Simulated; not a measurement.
# H₆NPSi: a short trajectory

What does H₆NPSi do in its first 15 fs with a Langevin thermostat, with the temperature set to 300 K?

Computed with an electronic-structure code, Gaussian basis. Level: BLYP/def2-SVP.

1 further run of the same task is left out (it didn't finish).

## (1) Structure used throughout

The structure was relaxed beforehand with PBE0-D4 in a triple-zeta def2 set.

SMILES `[SiH3]NP`, 9 atoms, charge 0, spin multiplicity 1.

Atoms are counted from 1 here; the program's logs count them from 0.

Bond lengths: Si1–N2 1.726 Å, Si1–H4 1.488 Å, Si1–H5 1.486 Å, Si1–H6 1.488 Å, N2–P3 1.705 Å, N2–H7 1.006 Å, P3–H8 1.426 Å, P3–H9 1.426 Å. Angles: N2–Si1–H4 110.7°, N2–Si1–H5 108.0°, N2–Si1–H6 110.7°, H4–Si1–H5 109.9°, H4–Si1–H6 107.6°, H5–Si1–H6 109.9°, Si1–N2–P3 126.5°, Si1–N2–H7 119.7°, P3–N2–H7 113.8°, N2–P3–H8 100.3°, N2–P3–H9 100.3°, H8–P3–H9 92.2°.

## (2) The run

Input file in.yaml:

```yaml
crystal:
  periodic: [false, false, false]
  atoms:
    - {symbol: Si, position_ang: [-0.450443, 0.661717, -0.852093]}
    - {symbol: N, position_ang: [0.867133, -0.083656, -0.022800]}
    - {symbol: P, position_ang: [0.765045, -1.074877, 1.360512]}
    - {symbol: H, position_ang: [-1.408162, -0.363213, -1.347663]}
    - {symbol: H, position_ang: [0.104194, 1.431033, -1.996662]}
    - {symbol: H, position_ang: [-1.196980, 1.573340, 0.056316]}
    - {symbol: H, position_ang: [1.806952, 0.056301, -0.353641]}
    - {symbol: H, position_ang: [-0.287848, -1.952614, 0.968869]}
    - {symbol: H, position_ang: [-0.111392, -0.294431, 2.170060]}
basis:
  gaussian: {orbitals: def2-SVP}
hamiltonian: {xc: {name: BLYP}}
md: {timestep: 0.5 fs, n_steps: 30, ensemble: nvt_langevin, temperature: 300, initial_velocities: maxwell_boltzmann, friction: 0.01, seed: 996}
```

Run with:

```
$ dft run in.yaml --threads 2 --pin off --events-out ev --progress --plain --max-ram 4352MiB
```

The log of the run, shortened:

```text
Functional definition: BLYP
  name "BLYP"
  cite "Becke, Phys. Rev. A 38, 3098 (1988) doi:10.1103/PhysRevA.38.3098"
  cite "Lee, Yang & Parr, Phys. Rev. B 37, 785 (1988) doi:10.1103/PhysRevB.37.785"
[...]
923 factors; their error is unknown
[...]
mean field -18746.53325828 eV, -688.9223903851 hartree, gradient 1.2e-5 eV, S^2 0.000000; 0 other end points of the search recorded, 0 dependent functions left out
[...]
reference -18746.53359608 eV, -688.9224027989 hartree; 21, 21 occupied and 59, 59 virtual orbitals, 923 factors
md step     0: t =     0.00 fs  T =   266.7 K  F+E_penalty+E_count = -18746.53325828 eV  E_kin = 0.310224 eV  (26 SCF iters)
[...]
md step     7: t =     3.50 fs  T =   143.8 K  F+E_penalty+E_count = -18746.41712113 eV  E_kin = 0.167242 eV  (29 SCF iters)
[...]
md step    14: t =     7.00 fs  T =   134.2 K  F+E_penalty+E_count = -18746.39900719 eV  E_kin = 0.156116 eV  (29 SCF iters)
[...]
md step    21: t =    10.50 fs  T =   151.6 K  F+E_penalty+E_count = -18746.41809011 eV  E_kin = 0.176330 eV  (29 SCF iters)
[...]
md step    28: t =    14.00 fs  T =   187.7 K  F+E_penalty+E_count = -18746.49294839 eV  E_kin = 0.218388 eV  (28 SCF iters)
[...]
md step    29: t =    14.50 fs  T =   186.5 K  F+E_penalty+E_count = -18746.50974254 eV  E_kin = 0.216964 eV  (28 SCF iters)
[...]
md step    30: t =    15.00 fs  T =   190.8 K  F+E_penalty+E_count = -18746.51993091 eV  E_kin = 0.221924 eV  (27 SCF iters)
Total energy: -18746.52026884 eV, -688.9219130321 hartree
Atom 0 at    -0.457595     0.713761    -0.820494 Å, force    -0.178612    -0.548633    -1.131789 eV/Å
Atom 1 at     0.879225    -0.082623    -0.056709 Å, force     0.004327     0.325312    -0.189089 eV/Å
Atom 2 at     0.811879    -1.091402     1.320144 Å, force     0.512658    -0.600835     0.751533 eV/Å
Atom 3 at    -1.451403    -0.303032    -1.337578 Å, force     0.050609     0.084088     0.014901 eV/Å
Atom 4 at     0.067374     1.497300    -1.987910 Å, force     0.010884     0.080120     0.036495 eV/Å
Atom 5 at    -1.183985     1.551060     0.108093 Å, force    -0.476755     0.711647     0.667763 eV/Å
Atom 6 at     1.805305     0.053627    -0.440648 Å, force     0.464816     0.016045    -0.100725 eV/Å
Atom 7 at    -0.331450    -1.877092     0.992119 Å, force    -0.324023    -0.315204    -0.124782 eV/Å
Atom 8 at     0.016705    -0.318345     2.239838 Å, force    -0.063904     0.247459     0.075692 eV/Å
Dipole moment:     0.087773     0.095106    -0.079310 e Å
```

It took 41 s on 2 threads of Arm Neoverse V1, shared host.

## (3) The trajectory

Every 2 steps, with energies from the start:

| time (fs) | T (K) | potential (meV) | Si1–H6 (Å) |
| --- | --- | --- | --- |
| 0.0 | 267 | 0.0 | 1.488 |
| 1.0 | 224 | 24.5 | 1.508 |
| 2.0 | 179 | 71.8 | 1.530 |
| 3.0 | 142 | 107.6 | 1.546 |
| 4.0 | 145 | 119.1 | 1.558 |
| 5.0 | 147 | 115.3 | 1.564 |
| 6.0 | 145 | 118.9 | 1.564 |
| 7.0 | 134 | 134.3 | 1.558 |
| 8.0 | 114 | 142.9 | 1.545 |
| 9.0 | 134 | 132.5 | 1.526 |
| 10.0 | 140 | 118.5 | 1.504 |
| 11.0 | 163 | 112.9 | 1.476 |
| 12.0 | 159 | 103.2 | 1.452 |
| 13.0 | 173 | 78.0 | 1.438 |
| 14.0 | 188 | 40.3 | 1.437 |
| 15.0 | 191 | 13.3 | 1.446 |

Positions (Å) and forces (eV/Å) at 15.0 fs:

```xyz
9

Si   -0.458    0.714   -0.820   -0.179   -0.549   -1.132
N     0.879   -0.083   -0.057    0.004    0.325   -0.189
P     0.812   -1.091    1.320    0.513   -0.601    0.752
H    -1.451   -0.303   -1.338    0.051    0.084    0.015
H     0.067    1.497   -1.988    0.011    0.080    0.036
H    -1.184    1.551    0.108   -0.477    0.712    0.668
H     1.805    0.054   -0.441    0.465    0.016   -0.101
H    -0.331   -1.877    0.992   -0.324   -0.315   -0.125
H     0.017   -0.318    2.240   -0.064    0.247    0.076
```

## (4) What came out

```
                         quantity                          value
                           length             30 steps of 0.5 fs
temperature, first and last frame                     267, 191 K
         temperature, second half  mean 155 K, from 114 to 191 K
           swing of the potential                        143 meV
                  range of Si1–H6               1.436 to 1.565 Å
```

What this shows: From 267 K at the start the temperature swings between 114 and 267 K: with 9 atoms it has no steady value yet; starting near a minimum, about half of the kinetic energy flows into the potential. The first value differs from the one set because the log counts other degrees of freedom than the draw of velocities did. Si1–H6 swings most, by 0.13 Å; no bond breaks. A run of 15 fs gives no averages.
